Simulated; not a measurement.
### Question
YN (rock salt, Fm-3m) is relaxed with plane-wave PAW r²SCAN. What lattice parameters of the conventional cell result?

### Answer
a = 4.896 Å.

### Question
Is it a metal or does it have a gap at this level?

### Answer
A gap of 0.58 eV, indirect.

Measured, for comparison: a (Å) 4.877 [temperature not stated; as given in G. Soto, M.G. Moreno-Armenta, A. Reyes-Serrato, Computational Materials Science (2007), arXiv:cond-mat/0703568] against 4.896. The calculation is for a static lattice.

The r²SCAN relaxation kept the symmetry of its start. No spin polarisation was allowed. Spin–orbit coupling is left out wherever it is not named.

Potentials: the earlier of the program's two PAW sets. The files were generated under PBE; for other functionals the program regenerates the frozen cores, and for LDA and PBEsol the local potential too.
